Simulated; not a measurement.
**CH4O (triplet): correlated methods under varied settings at distance C1–H5 along a hydrogen transfer = 1.013 Å**

What do other methods and options give for CH4O (triplet) at this geometry, and how long do they take?

The runs use an electronic-structure code, Gaussian basis; the settings change from run to run.

8 further runs of the same task are left out: 2 for a mislabelled method, 6 that didn't finish.

### 1 What is computed

The geometry derives from fragments relaxed apart (PBE0/def2-TZVP) and kept rigid, so it is no stationary point. A hydrogen atom is moved between rigid fragments.

6 atoms, charge 0, spin multiplicity 3.

Atoms are counted from 1 here; the program's logs count them from 0.

Bond lengths: C1–H2 1.090 Å, C1–H3 1.090 Å, C1–H4 1.090 Å, C1–H5 1.013 Å. Angles: H2–C1–H3 109.5°, H2–C1–H4 109.5°, H2–C1–H5 109.5°, H3–C1–H4 109.5°, H3–C1–H5 109.5°, H4–C1–H5 109.5°.

### 2 MP2 on UHF/def2-mTZVP

File in.yaml:

```yaml
crystal:
  periodic: [false, false, false]
  atoms:
    - {symbol: C, position_ang: [-1.334790, 0.000000, 0.000000]}
    - {symbol: H, position_ang: [-1.697996, 1.027301, 0.000000]}
    - {symbol: H, position_ang: [-1.697996, -0.513650, 0.889668]}
    - {symbol: H, position_ang: [-1.697996, -0.513650, -0.889669]}
    - {symbol: H, position_ang: [-0.321790, 0.000000, 0.000000]}
    - {symbol: O, position_ang: [1.343210, 0.000000, 0.000000]}
basis:
  gaussian: {orbitals: def2-mTZVP}
magnetization: {spin_polarized: true, initial_magnetization: 2}
correlation: {method: mp2, electrons: valence}
output: {forces: true}
```

Command:

```sh
> dft run in.yaml --threads 1 --pin off --events-out ev --progress --plain --max-ram 2393MiB
```

Log, shortened:

```text
Functional definition: HF
  name "HF"
  cite "Fock, Z. Phys. 61, 126 (1930) doi:10.1007/BF01340294"
  parent pbe
[...]
531 factors; integrals over basis functions are off by at most 1.1e-3 eV
[...]
mean field -3129.28402500 eV, -114.9990668139 hartree, gradient 1.3e-6 eV, S^2 2.010280; 10 other end points of the search recorded, 0 dependent functions left out
2 core orbitals not correlated: weight in the atoms' cores, before any rotation towards them, 1.000 or more for the frozen orbitals, at most 0.000 for the correlated occupied ones
reference -3129.28402500 eV, -114.9990668139 hartree; 8, 6 occupied and 45, 47 virtual orbitals, 531 factors
second order -7.08649064 eV of doubles, -0.00000000 eV of singles
[...]
Total energy: -3136.37051564 eV, -115.2594905414 hartree
Atom 0 at    -1.334790     0.000000     0.000000 Å, force    -3.439694    -0.025862    -0.000000 eV/Å
Atom 1 at    -1.697996     1.027301     0.000000 Å, force     0.012151    -0.114481     0.000000 eV/Å
Atom 2 at    -1.697996    -0.513650     0.889668 Å, force     0.015169     0.069542    -0.099789 eV/Å
Atom 3 at    -1.697996    -0.513650    -0.889669 Å, force     0.015169     0.069542     0.099789 eV/Å
Atom 4 at    -0.321790     0.000000     0.000000 Å, force     2.258251    -0.001480    -0.000000 eV/Å
Atom 5 at     1.343210     0.000000     0.000000 Å, force     1.138955     0.002739     0.000000 eV/Å
Dipole moment:    -0.030184     0.000401    -0.000000 e Å
```

Run time: 2.3 s. Hardware: 1 thread of Arm Neoverse V2, shared host.

From the report: ⟨S²⟩ of the determinant 2.010 (pure triplet: 2.00).

### 3 MP2 on ROHF/def2-mTZVP

in.yaml, as its differences from that of step 2:

```diff
@@ -11,4 +11,5 @@
   gaussian: {orbitals: def2-mTZVP}
-magnetization: {spin_polarized: true, initial_magnetization: 2}
-correlation: {method: mp2, electrons: valence}
+magnetization: {spin_polarized: false, initial_magnetization: 2}
+correlation: {method: mp2, electrons: outside_noble_gas}
+accuracy: high
 output: {forces: true}
```

Launched as before.

Log, shortened:

```text
Functional definition: HF
  name "HF"
  cite "Fock, Z. Phys. 61, 126 (1930) doi:10.1007/BF01340294"
  parent pbe
[...]
1047 factors; integrals over basis functions are off by at most 4.0e-9 eV
[...]
mean field -3129.11699625 eV, -114.9929286206 hartree, gradient 1.2e-8 eV, S^2 2.000000; 10 other end points of the search recorded, 0 dependent functions left out
[...]
2 core orbitals not correlated: weight in the atoms' cores, before any rotation towards them, 1.000 or more for the frozen orbitals, at most 0.000 for the correlated occupied ones
reference -3129.11699625 eV, -114.9929286206 hartree; 8, 6 occupied and 45, 47 virtual orbitals, 1047 factors
second order -7.13119261 eV of doubles, -0.10999572 eV of singles
[...]
Total energy: -3136.35818459 eV, -115.2590373836 hartree
Atom 0 at    -1.334790     0.000000     0.000000 Å, force    -3.414925    -0.025379    -0.000000 eV/Å
Atom 1 at    -1.697996     1.027301     0.000000 Å, force     0.009589    -0.115695     0.000000 eV/Å
Atom 2 at    -1.697996    -0.513650     0.889668 Å, force     0.012777     0.069974    -0.100839 eV/Å
Atom 3 at    -1.697996    -0.513650    -0.889669 Å, force     0.012777     0.069974     0.100839 eV/Å
Atom 4 at    -0.321790     0.000000     0.000000 Å, force     2.221841    -0.001512    -0.000000 eV/Å
Atom 5 at     1.343210     0.000000     0.000000 Å, force     1.157942     0.002639     0.000000 eV/Å
Dipole moment:    -0.026772     0.000404     0.000000 e Å
```

Wall time 6 s (1 thread of Arm Neoverse V2, shared host).

### 4 MP2 on ROHF/6-31G*

in.yaml, as its differences from that of step 3:

```diff
@@ -10,6 +10,5 @@
 basis:
-  gaussian: {orbitals: def2-mTZVP}
+  gaussian: {orbitals: "6-31G*"}
 magnetization: {spin_polarized: false, initial_magnetization: 2}
-correlation: {method: mp2, electrons: outside_noble_gas}
-accuracy: high
-output: {forces: true}
+correlation: {method: mp2, electrons: valence}
+scf: {lower_state_search: off}
```

Launched as before.

Log, shortened:

```text
Functional definition: HF
  name "HF"
  cite "Fock, Z. Phys. 61, 126 (1930) doi:10.1007/BF01340294"
  parent pbe
[...]
395 factors; integrals over basis functions are off by at most 6.1e-4 eV
[...]
mean field -3128.02610346 eV, -114.9528390498 hartree, gradient 1.7e-6 eV, S^2 2.000000; 0 other end points of the search recorded, 0 dependent functions left out
2 core orbitals not correlated: weight in the atoms' cores, before any rotation towards them, 1.000 or more for the frozen orbitals, at most 0.000 for the correlated occupied ones
reference -3128.02610346 eV, -114.9528390498 hartree; 8, 6 occupied and 28, 30 virtual orbitals, 395 factors
second order -6.49147709 eV of doubles, -0.10181048 eV of singles
Total energy: -3134.61939103 eV, -115.1951378989 hartree
Checks for a lower state left out: stability, starts, cluster_reference, orbital_swaps, neighbouring_geometries, increment
```

It took 0.15 s on 1 thread of Arm Neoverse V2, shared host.

### 5 HF/cc-pVDZ

in.yaml, as its differences from that of step 4:

```diff
@@ -10,5 +10,6 @@
 basis:
-  gaussian: {orbitals: "6-31G*"}
+  gaussian: {orbitals: cc-pVDZ}
 magnetization: {spin_polarized: false, initial_magnetization: 2}
-correlation: {method: mp2, electrons: valence}
+hamiltonian: {xc: hf}
 scf: {lower_state_search: off}
+output: {orbitals: {seedname: orbitals}}
```

The command is unchanged.

Log:

```text
Functional definition: HF
  name "HF"
  cite "Fock, Z. Phys. 61, 126 (1930) doi:10.1007/BF01340294"
  parent pbe
  exchange = exact_x
  correlation = 0
these checks for a lower state are left out or cut short: stability, starts, cluster_reference, orbital_swaps, neighbouring_geometries, increment
428 factors; integrals over basis functions are off by at most 1.2e-3 eV
mean field evaluation 1: about -3126.2992 eV, gradient 1.9e1 eV
mean field evaluation 2: about -3126.3367 eV, gradient 1.9e1 eV
mean field evaluation 4: about -3128.3086 eV, gradient 2.0e0 eV
mean field evaluation 8: about -3128.3372 eV, gradient 2.7e-1 eV
mean field evaluation 16: about -3128.3378 eV, gradient 1.3e-6 eV
mean field -3128.33782677 eV, -114.9642946704 hartree, gradient 1.3e-6 eV, S^2 2.000000; 0 other end points of the search recorded, 0 dependent functions left out
reference -3128.33782677 eV, -114.9642946704 hartree; 10, 8 occupied and 38, 40 virtual orbitals, 428 factors
Total energy: -3128.33782677 eV, -114.9642946704 hartree
Checks for a lower state left out: stability, starts, cluster_reference, orbital_swaps, neighbouring_geometries, increment
```

Run time: 0.15 s. Hardware: 1 thread of Arm Neoverse V2, shared host.

### 6 CCSD on ROHF/cc-pVDZ

in.yaml, as its differences from that of step 5:

```diff
@@ -12,4 +12,2 @@
 magnetization: {spin_polarized: false, initial_magnetization: 2}
-hamiltonian: {xc: hf}
-scf: {lower_state_search: off}
-output: {orbitals: {seedname: orbitals}}
+correlation: {method: ccsd, electrons: outside_noble_gas}
```

Launched as before.

Log, shortened:

```text
Functional definition: HF
  name "HF"
  cite "Fock, Z. Phys. 61, 126 (1930) doi:10.1007/BF01340294"
  parent pbe
[...]
428 factors; integrals over basis functions are off by at most 1.2e-3 eV
[...]
mean field -3128.33782677 eV, -114.9642946704 hartree, gradient 1.3e-6 eV, S^2 2.000000; 10 other end points of the search recorded, 0 dependent functions left out
[...]
determinant -3128.33782677 eV, -114.9642946704 hartree, with singles and doubles -3136.79238122 eV, -115.2749938157 hartree
determinant -3128.09744568 eV, -114.9554608282 hartree, with singles and doubles -3136.50127150 eV, -115.2642957309 hartree
determinant -3128.33782677 eV, -114.9642946704 hartree, with singles and doubles -3136.79251745 eV, -115.2749988221 hartree
determinant -3128.09744568 eV, -114.9554608282 hartree, with singles and doubles -3136.50142089 eV, -115.2643012209 hartree
2 core orbitals not correlated: weight in the atoms' cores, before any rotation towards them, 1.000 or more for the frozen orbitals, at most 0.000 for the correlated occupied ones
reference -3128.33782677 eV, -114.9642946704 hartree; 8, 6 occupied and 38, 40 virtual orbitals, 428 factors
second order -7.30325966 eV of doubles, -0.10139565 eV of singles
cycle   1  -8.45468881 eV  change    1.9e-6 eV  update   8.7e-7
Total energy: -3136.79251558 eV, -115.2749987534 hartree
```

Run time: 3.6 s. Hardware: 1 thread of Arm Neoverse V2, shared host.

From the report: correlation -8.4547 eV; T1 0.013; largest double amplitude 0.03.

### 7 HF/6-31G*

in.yaml, as its differences from that of step 6:

```diff
@@ -10,4 +10,5 @@
 basis:
-  gaussian: {orbitals: cc-pVDZ}
+  gaussian: {orbitals: "6-31G*", fitting: {mean_field: def2-universal-jkfit}}
 magnetization: {spin_polarized: false, initial_magnetization: 2}
-correlation: {method: ccsd, electrons: outside_noble_gas}
+hamiltonian: {xc: hf}
+output: {forces: true, orbitals: {seedname: orbitals}}
```

Same command.

Log, shortened:

```text
Functional definition: HF
  name "HF"
  cite "Fock, Z. Phys. 61, 126 (1930) doi:10.1007/BF01340294"
  parent pbe
[...]
224 factors; integrals over basis functions are off by at most 5.1e-2 eV
[...]
mean field -3128.02569050 eV, -114.9528238740 hartree, gradient 8.2e-6 eV, S^2 2.000000; 3 other end points of the search recorded, 0 dependent functions left out
[...]
reference -3128.02569050 eV, -114.9528238740 hartree; 10, 8 occupied and 28, 30 virtual orbitals, 224 factors
Total energy: -3128.02569050 eV, -114.9528238740 hartree
Atom 0 at    -1.334790     0.000000     0.000000 Å, force    -3.378505    -0.021841    -0.000000 eV/Å
Atom 1 at    -1.697996     1.027301     0.000000 Å, force    -0.008776    -0.198349     0.000000 eV/Å
Atom 2 at    -1.697996    -0.513650     0.889668 Å, force    -0.006742     0.109477    -0.173452 eV/Å
Atom 3 at    -1.697996    -0.513650    -0.889669 Å, force    -0.006742     0.109477     0.173452 eV/Å
Atom 4 at    -0.321790     0.000000     0.000000 Å, force     1.751210    -0.001253     0.000000 eV/Å
Atom 5 at     1.343210     0.000000     0.000000 Å, force     1.649556     0.002488    -0.000000 eV/Å
Dipole moment:     0.010220     0.000284    -0.000000 e Å
```

It took 0.3 s on 1 thread of Arm Neoverse V2, shared host.

### 8 BCCD on UHF/cc-pVDZ

in.yaml, as its differences from that of step 7:

```diff
@@ -10,5 +10,5 @@
 basis:
-  gaussian: {orbitals: "6-31G*", fitting: {mean_field: def2-universal-jkfit}}
-magnetization: {spin_polarized: false, initial_magnetization: 2}
-hamiltonian: {xc: hf}
-output: {forces: true, orbitals: {seedname: orbitals}}
+  gaussian: {orbitals: cc-pVDZ}
+magnetization: {spin_polarized: true, initial_magnetization: 2}
+correlation: {method: bccd, electrons: outside_noble_gas}
+output: {forces: true}
```

Launched as before.

Log, shortened:

```text
Functional definition: HF
  name "HF"
  cite "Fock, Z. Phys. 61, 126 (1930) doi:10.1007/BF01340294"
  parent pbe
[...]
428 factors; integrals over basis functions are off by at most 1.2e-3 eV
[...]
mean field -3128.48319400 eV, -114.9696368176 hartree, gradient 1.3e-6 eV, S^2 2.006509; 10 other end points of the search recorded, 0 dependent functions left out
determinant -3128.48319400 eV, -114.9696368176 hartree, with singles and doubles -3136.79483699 eV, -115.2750840636 hartree
determinant -3128.23423167 eV, -114.9604876207 hartree, with singles and doubles -3136.50356575 eV, -115.2643800427 hartree
determinant -3128.48319400 eV, -114.9696368176 hartree, with singles and doubles -3136.79494211 eV, -115.2750879264 hartree
determinant -3128.23423167 eV, -114.9604876207 hartree, with singles and doubles -3136.50371543 eV, -115.2643855433 hartree
[...]
reference -3128.48319400 eV, -114.9696368176 hartree; 8, 6 occupied and 38, 40 virtual orbitals, 428 factors
second order -7.26408460 eV of doubles, -0.00000000 eV of singles
cycle   1  -8.30607016 eV  change    5.7e-3 eV  update   1.5e-3
[...]
cycle   4  -8.30569003 eV  change   6.3e-10 eV  update   1.4e-9
[...]
Total energy: -3136.78888403 eV, -115.2748652963 hartree
Atom 0 at    -1.334790     0.000000     0.000000 Å, force    -3.668379    -0.025541    -0.000000 eV/Å
Atom 1 at    -1.697996     1.027301     0.000000 Å, force    -0.203466     0.435049    -0.000000 eV/Å
Atom 2 at    -1.697996    -0.513650     0.889668 Å, force    -0.204062    -0.206345     0.376220 eV/Å
Atom 3 at    -1.697996    -0.513650    -0.889669 Å, force    -0.204062    -0.206345    -0.376220 eV/Å
Atom 4 at    -0.321790     0.000000     0.000000 Å, force     3.135288    -0.000127     0.000000 eV/Å
Atom 5 at     1.343210     0.000000     0.000000 Å, force     1.144680     0.003309     0.000000 eV/Å
Dipole moment:    -0.013091     0.000190     0.000000 e Å
```

Run time: 14 s. Hardware: 1 thread of Arm Neoverse V2, shared host; peak memory 0.26 GiB.

From the report: ⟨S²⟩ of the determinant 2.007 (pure triplet: 2.00); correlation -8.3057 eV; largest double amplitude 0.03.

### 9 BCCD(T)/cc-pVDZ

in.yaml, as its differences from that of step 8:

```diff
@@ -11,4 +11,5 @@
   gaussian: {orbitals: cc-pVDZ}
-magnetization: {spin_polarized: true, initial_magnetization: 2}
-correlation: {method: bccd, electrons: outside_noble_gas}
+magnetization: {spin_polarized: false, initial_magnetization: 2}
+hamiltonian: {xc: {name: r2SCAN}}
+correlation: {method: bccd_t, electrons: valence}
 output: {forces: true}
```

Launched as before.

Log, shortened:

```text
Functional definition: r2SCAN
  name "r2SCAN"
  cite "Furness, Kaplan, Ning, Perdew & Sun, J. Phys. Chem. Lett. 11, 8208 (2020) doi:10.1021/acs.jpclett.0c02405"
  cite "Furness, Kaplan, Ning, Perdew & Sun, J. Phys. Chem. Lett. 11, 9248 (2020) doi:10.1021/acs.jpclett.0c03077"
  parent r2scan
[...]
428 factors; integrals over basis functions are off by at most 1.2e-3 eV
[...]
mean field -3142.96151649 eV, -115.5017053550 hartree, gradient 6.5e-10 eV, S^2 2.000000; 10 other end points of the search recorded, 0 dependent functions left out
[...]
2 core orbitals not correlated: weight in the atoms' cores, before any rotation towards them, 1.000 or more for the frozen orbitals, at most 0.000 for the correlated occupied ones
reference -3127.92484562 eV, -114.9491178931 hartree; 8, 6 occupied and 38, 40 virtual orbitals, 428 factors
second order -7.58500690 eV of doubles, -0.36899998 eV of singles
cycle   1  -8.60826489 eV  change   -6.5e-1 eV  update   5.0e-2
[...]
cycle  10  -8.83778242 eV  change   5.0e-10 eV  update   1.4e-9
perturbative correction -0.13887887 eV, -0.0051037045 hartree
[...]
WARN: the results are in doubt because the forces break the atoms' symmetry
Total energy: -3136.90150692 eV, -115.2790041112 hartree
Atom 0 at    -1.334790     0.000000     0.000000 Å, force    -3.687118     0.000017    -0.026111 eV/Å
Atom 1 at    -1.697996     1.027301     0.000000 Å, force    -0.214691     0.469850     0.011046 eV/Å
Atom 2 at    -1.697996    -0.513650     0.889668 Å, force    -0.214231    -0.231935     0.412765 eV/Å
Atom 3 at    -1.697996    -0.513650    -0.889669 Å, force    -0.215162    -0.237932    -0.401061 eV/Å
Atom 4 at    -0.321790     0.000000     0.000000 Å, force     3.233500    -0.000000    -0.000055 eV/Å
Atom 5 at     1.343210     0.000000     0.000000 Å, force     1.097702    -0.000000     0.003415 eV/Å
Dipole moment:    -0.016075    -0.000000     0.000199 e Å
In doubt: the forces break the atoms' symmetry
```

Run time: 56 s. Hardware: 1 thread of Arm Neoverse V2, shared host; peak memory 0.32 GiB.

From the report: correlation -8.9767 eV; largest double amplitude 0.03. The program marks this result as in doubt; its last lines say why.

### 10 All runs side by side

Where basis and cores are those of an earlier UCCSDT(Q)/cc-pVDZ run (-3136.9495 eV), and the state is the same kind, the miss against it is given. † marks a result that the program doubts.

```csv
level,correlated,functions,energy (eV),from UCCSDT(Q) (meV),time
MP2 on UHF/def2-mTZVP,valence,55,-3136.3705,,2.3 s
MP2 on ROHF/def2-mTZVP,outside noble gas,55,-3136.3582,,6 s
MP2 on ROHF/6-31G*,valence,38,-3134.6194,,0.15 s
HF/cc-pVDZ,,48,-3128.3378,8611.7,0.15 s
CCSD on ROHF/cc-pVDZ,outside noble gas,48,-3136.7925,157.0,3.6 s
HF/6-31G*,,38,-3128.0257,,0.3 s
BCCD on UHF/cc-pVDZ,outside noble gas,48,-3136.7889,160.6,14 s
BCCD(T)/cc-pVDZ (on r2SCAN orbitals) †,valence,48,-3136.9015,48.0,56 s
```

### 11 Results

| quantity | value |
| --- | --- |
| runs | 8 |
| quickest | MP2 on ROHF/6-31G*, 0.15 s |
| slowest | BCCD(T)/cc-pVDZ (on r2SCAN orbitals) †, 56 s |

In words: Total energies in different bases, with other cores or another treatment of relativity can't be set against each other. BCCD(T)/cc-pVDZ (on r2SCAN orbitals) † took 370 times as long as MP2 on ROHF/6-31G*; the jobs differ in more than the method. Among the correlated runs with a miss given, it spans +48 to +161 meV. Hartree-Fock, CASSCF and CASCI lack dynamic correlation by design. Cores frozen from Kohn-Sham orbitals shift the total energy.
